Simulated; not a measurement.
# CO (triplet): trial inputs and their diagnosis

2 inputs are run for CO (triplet) as typed; the log has to tell whether the result can be used and what must change.

The runs use an electronic-structure code, Gaussian basis; the settings change from run to run.

13 further runs of the same task are left out: 2 for a mislabelled method, 7 that didn't finish, 4 set aside as unsound or not needed.

### 1 The system

The geometry is a PBE0/def2-TZVP stationary point (not a proven minimum) of the parent state, kept for this charge and spin.

2 atoms, charge 0, spin multiplicity 3.

Atoms are counted from 1 here; the program's logs count them from 0.

Bond lengths: O1–C2 1.123 Å.

### 2 Attempt 1

The input, in.yaml:

```yaml
crystal:
  periodic: [false, false, false]
  atoms:
    - {symbol: O, position_ang: [0.000000, 0.000000, 0.000000]}
    - {symbol: C, position_ang: [0.000000, 0.000000, 1.123387]}
basis:
  gaussian: {orbitals: cc-pVDZ}
magnetization: {spin_polarized: false, initial_magnetization: 2}
hamiltonian: {pseudopotentials: {relativity: scalar}}
correlation: {method: sc_nevpt2, electrons: outside_noble_gas, active_space: {window: {electrons: 2, orbitals: 3}}}
output: {forces: true}
```

Launch:

```console
$ dft run in.yaml --threads 1 --pin off --events-out ev --progress --plain --max-ram 2176MiB
```

The log of the run:

```text
Functional definition: HF
  name "HF"
  cite "Fock, Z. Phys. 61, 126 (1930) doi:10.1007/BF01340294"
  parent pbe
  exchange = exact_x
  correlation = 0
264 factors; integrals over basis functions are off by at most 6.0e-4 eV
mean field evaluation 1: about -3062.1393 eV, gradient 2.2e1 eV
mean field evaluation 2: about -3062.1432 eV, gradient 2.2e1 eV
mean field evaluation 4: about -3063.8973 eV, gradient 5.2e0 eV
mean field evaluation 8: about -3064.0851 eV, gradient 2.4e-1 eV
mean field evaluation 16: about -3062.2587 eV, gradient 9.8e-2 eV
mean field evaluation 32: about -3064.0859 eV, gradient 2.7e-2 eV
mean field evaluation 64: about -3063.1963 eV, gradient 1.4e1 eV
mean field evaluation 96: about -3064.0851 eV, gradient 2.5e-1 eV
mean field -3064.08591450 eV, -112.6030804458 hartree, gradient 2.7e-6 eV, S^2 2.000000; 8 other end points of the search recorded, 0 dependent functions left out
reference -3064.08591450 eV, -112.6030804458 hartree; 8, 6 occupied and 20, 22 virtual orbitals, 264 factors
state -3064.08591450 eV, -112.6030804458 hartree
state -3064.08591450 eV, -112.6030804458 hartree; corrected -3070.97442153 eV, -112.8562284099 hartree
WARN: 1 active orbitals are nearly empty or full. The corrections depend on them more than the energy does, and are more stable in an active space without them
the calculation of the forces begins
Error: an active orbital is full or empty, and SC-NEVPT2 has no forces then: leave it out of the active space
```

Wall time 1.3 s (1 thread of Intel Xeon Platinum 8488C, shared host).

Diagnosis: The run stopped with an error. It says: «an active orbital is full or empty, and SC-NEVPT2 has no forces then: leave it out of the active space». Cure: drop the forces, or choose an active space whose orbitals are all partly filled.

### 3 Attempt 2

The input, in.yaml:

```yaml
crystal:
  periodic: [false, false, false]
  atoms:
    - {symbol: O, position_ang: [0.000000, 0.000000, 0.000000]}
    - {symbol: C, position_ang: [0.000000, 0.000000, 1.123387]}
basis:
  gaussian: {orbitals: cc-pVDZ}
magnetization: {spin_polarized: false, initial_magnetization: 2}
correlation: {method: ccsd_t, frozen_orbitals: {O: 20}}
output: {forces: true}
```

The command is unchanged.

The log of the run:

```text
Functional definition: HF
  name "HF"
  cite "Fock, Z. Phys. 61, 126 (1930) doi:10.1007/BF01340294"
  parent pbe
  exchange = exact_x
  correlation = 0
Error: "frozen_orbitals" has no count for C
```

Run time: 0.06 s. Hardware: 1 thread of Intel Xeon Platinum 8488C, shared host.

What is wrong: The run was refused. The frozen-orbital counts are incomplete or too large. To mend it, leave frozen_orbitals out, or give each element a count that its core has.

### 4 How the runs ended

| attempt | level | ended | cause | time |
| --- | --- | --- | --- | --- |
| 1 | NEVPT2(2,3)/cc-pVDZ | stopped by an error | an active orbital is full or empty, and SC-NEVPT2 has no forces then: leave it out of the active space | 1.3 s |
| 2 | CCSD(T) on ROHF/cc-pVDZ | refused | the frozen-orbital counts are incomplete or too large | 0.06 s |

1 stopped by an error, 1 refused.
